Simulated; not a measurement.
# Si2H4O: a spread of methods and bases, part 2 of 2

Gaussian basis; the settings change from run to run.

### 9 PBE0-DH/def2-SVPD

Set apart from the defaults: atoms shaken by 0.15 Å, density fitting with cc-pVTZ-jkfit, finite nuclei, the search for lower states set to full.

in.yaml

```yaml
crystal:
  periodic: [false, false, false]
  atoms:
    - {symbol: O, position_ang: [-0.659913, -0.061923, 0.429167]}
    - {symbol: Si, position_ang: [-1.922356, 0.131065, -0.293495]}
    - {symbol: Si, position_ang: [0.792789, -0.060747, 0.241599]}
    - {symbol: H, position_ang: [1.391407, 0.027367, -0.989724]}
    - {symbol: H, position_ang: [-1.551938, 0.259315, -1.974508]}
    - {symbol: H, position_ang: [1.268550, 1.155996, 1.361835]}
    - {symbol: H, position_ang: [0.994823, -1.246389, 0.871336]}
basis:
  gaussian: {orbitals: def2-SVPD, fitting: {mean_field: cc-pVTZ-jkfit}, nuclear_model: gaussian}
hamiltonian: {xc: {name: PBE0-DH}}
scf: {lower_state_search: full}
output: {forces: true}
```

Launch:

```sh
dft run in.yaml --threads 2 --pin off --events-out ev --progress --plain --max-ram 4352MiB
```

Log:

```text
Functional definition: PBE0-DH
  name "PBE0-DH"
  cite "Brémond & Adamo, J. Chem. Phys. 135, 024106 (2011) doi:10.1063/1.3604569"
  cite "Perdew, Burke & Ernzerhof, Phys. Rev. Lett. 77, 3865 (1996) doi:10.1103/PhysRevLett.77.3865"
  parameter a = 1/2
  parameter c = 1/8
  exchange = (1 - a)*pbe_x + a*exact_x
  correlation = (1 - c)*pbe_c + c*(mp2_os + mp2_ss)
441 factors; integrals over basis functions are off by at most 1.8e-1 eV
mean field evaluation 1: about -17842.4124 eV, gradient 4.6e1 eV
mean field evaluation 2: about -17842.4130 eV, gradient 4.6e1 eV
mean field evaluation 4: about -17845.9126 eV, gradient 2.6e0 eV
mean field evaluation 8: about -17845.9301 eV, gradient 1.4e-2 eV
mean field evaluation 16: about -17845.9301 eV, gradient 5.2e-6 eV
mean field -17845.93012024 eV, -655.8258355128 hartree, gradient 5.2e-6 eV, S^2 0.000000; 0 other end points of the search recorded, 0 dependent functions left out
11 core orbitals not correlated: weight in the atoms' cores, before any rotation towards them, 1.000 or more for the frozen orbitals, at most 0.000 for the correlated occupied ones
reference -17845.93014222 eV, -655.8258363207 hartree; 9, 9 occupied and 83, 83 virtual orbitals, 441 factors
second order -12.73933417 eV of doubles, -0.00000000 eV of singles
the calculation of the forces begins
Total energy: -17847.52255899 eV, -655.8843565577 hartree
Atom 0 at    -0.659913    -0.061923     0.429167 Å, force    -2.900025    -0.374677     4.091882 eV/Å
Atom 1 at    -1.922356     0.131065    -0.293495 Å, force    -9.940598     1.413459    -5.850418 eV/Å
Atom 2 at     0.792789    -0.060747     0.241599 Å, force    10.357487     3.305845     3.407204 eV/Å
Atom 3 at     1.391407     0.027367    -0.989724 Å, force     0.815717     0.406607    -2.504979 eV/Å
Atom 4 at    -1.551938     0.259315    -1.974508 Å, force     0.279492    -0.159579     1.641246 eV/Å
Atom 5 at     1.268550     1.155996     1.361835 Å, force    -0.279618    -1.665055    -1.993899 eV/Å
Atom 6 at     0.994823    -1.246389     0.871336 Å, force     1.667544    -2.926600     1.208964 eV/Å
Dipole moment:     0.249993    -0.070510    -0.066732 e Å
```

Run time: 4.9 s. Hardware: 2 threads of Arm Neoverse V1, shared host.

Largest force 11.621 eV/Å, dipole 1.29 D.

### 10 LC-wPBE/6-31++G**

Options: atoms shaken by 0.08 Å.

in.yaml

```yaml
crystal:
  periodic: [false, false, false]
  atoms:
    - {symbol: O, position_ang: [-0.926973, 0.054686, 0.421668]}
    - {symbol: Si, position_ang: [-2.241059, 0.119714, -0.589650]}
    - {symbol: Si, position_ang: [0.796889, -0.186832, 0.377046]}
    - {symbol: H, position_ang: [1.261722, -0.033144, -0.723637]}
    - {symbol: H, position_ang: [-1.282667, 0.173216, -1.986053]}
    - {symbol: H, position_ang: [1.339806, 1.055916, 1.239615]}
    - {symbol: H, position_ang: [1.162654, -1.358890, 1.010542]}
basis:
  gaussian: {orbitals: "6-31++G**"}
hamiltonian: {xc: {name: LC-wPBE}}
output: {forces: true}
```

Same command.

Log:

```text
Functional definition: LC-wPBE
  name "LC-wPBE"
  cite "Vydrov & Scuseria, J. Chem. Phys. 125, 234109 (2006) doi:10.1063/1.2409292"
  cite "Heyd & Scuseria, J. Chem. Phys. 120, 7274 (2004) doi:10.1063/1.1668634"
  cite "Ernzerhof & Perdew, J. Chem. Phys. 109, 3313 (1998) doi:10.1063/1.476928"
  cite "Perdew, Burke & Ernzerhof, Phys. Rev. Lett. 77, 3865 (1996) doi:10.1103/PhysRevLett.77.3865"
  parent pbe
  parameter omega = 0.4/bohr
  exchange = pbe_x_sr(omega) + exact_x_lr(omega)
  correlation = pbe_c
868 factors; their error is unknown
332 factors; integrals over basis functions are off by at most 2.8e-5 eV
mean field evaluation 1: about -17854.2361 eV, gradient 5.0e1 eV
mean field evaluation 2: about -17850.4341 eV, gradient 6.9e1 eV
mean field evaluation 4: about -17858.8361 eV, gradient 4.3e-1 eV
mean field evaluation 8: about -17858.7998 eV, gradient 1.4e-1 eV
mean field evaluation 16: about -17858.7998 eV, gradient 4.8e-5 eV
mean field -17858.79981713 eV, -656.2987881501 hartree, gradient 4.8e-5 eV, S^2 0.000000; 0 other end points of the search recorded, 0 dependent functions left out
the calculation of the forces begins
reference -17858.79981714 eV, -656.2987881506 hartree; 20, 20 occupied and 69, 69 virtual orbitals, 868 factors
Total energy: -17858.79981714 eV, -656.2987881506 hartree
Atom 0 at    -0.926973     0.054686     0.421668 Å, force     1.239103    -0.673391    -0.053386 eV/Å
Atom 1 at    -2.241059     0.119714    -0.589650 Å, force     1.443126     0.138220    -1.265805 eV/Å
Atom 2 at     0.796889    -0.186832     0.377046 Å, force    -4.993024     3.274570     9.273626 eV/Å
Atom 3 at     1.261722    -0.033144    -0.723637 Å, force     3.537892     0.902476    -9.184714 eV/Å
Atom 4 at    -1.282667     0.173216    -1.986053 Å, force    -1.123574    -0.082726     1.117174 eV/Å
Atom 5 at     1.339806     1.055916     1.239615 Å, force    -0.510139    -1.469633    -0.832377 eV/Å
Atom 6 at     1.162654    -1.358890     1.010542 Å, force     0.406617    -2.089516     0.945483 eV/Å
Dipole moment:     0.243921    -0.175708    -0.085694 e Å
```

It took 1.8 s on 2 threads of Arm Neoverse V1, shared host.

Largest force 11.030 eV/Å, dipole 1.50 D.

### 11 The runs in one table

| level | charge | multiplicity | geometry | functions | energy (eV) | time |
| --- | --- | --- | --- | --- | --- | --- |
| rPW86-PBE/6-31++G** | -1 | 2 | relaxed | 89 | -17887.716 | 11 s |
| revPBE/6-31G* | 0 | 1 | relaxed | 61 | -17862.850 | 0.95 s |
| HSE06/def2-mTZVPP | -1 | 2 | relaxed | 98 | -17859.772 | 4 s |
| HSE06/STO-3G | 0 | 1 | relaxed | 27 | -17646.288 | 0.65 s |
| B97/aug-pcseg-2 | 0 | 3 | relaxed, point charge | 238 | -17864.962 | 1.9 min |
| PBE-QIDH/def2-TZVPP | 0 | 1 | relaxed | 171 | -17855.374 | 8 s |
| r2SCAN50/aug-pcseg-2 | 0 | 3 | relaxed | 238 | -17895.688 | 45 s |
| PBE0-DH/def2-SVPD | 0 | 1 | shaken | 103 | -17847.523 | 4.9 s |
| LC-wPBE/6-31++G** | 0 | 1 | shaken | 89 | -17858.800 | 1.8 s |

### 12 Summary of results

This closing draws on all 2 parts.

| quantity | value |
| --- | --- |
| runs | 9 |
| quickest | HSE06/STO-3G, 0.65 s |
| slowest | B97/aug-pcseg-2, 1.9 min |
| spread of total energies, same state and geometry | 216.6 eV |
| dipole, same state and geometry | 0.86 to 1.21 D |

**Reading.** B97/aug-pcseg-2 took 177 times as long as HSE06/STO-3G. The jobs differ in tasks and options as well as level. Total energies at one charge and spin differ by 217 eV between levels, so only differences within one level mean anything. At the PBE0-D4/def2-TZVP geometry and in the same state, runs without warnings or point charges leave forces up to 1.55 eV/Å (HSE06/STO-3G), against 11.6 eV/Å where the atoms were moved. At that geometry and state the dipole changes by 40 % between the lowest and highest value.
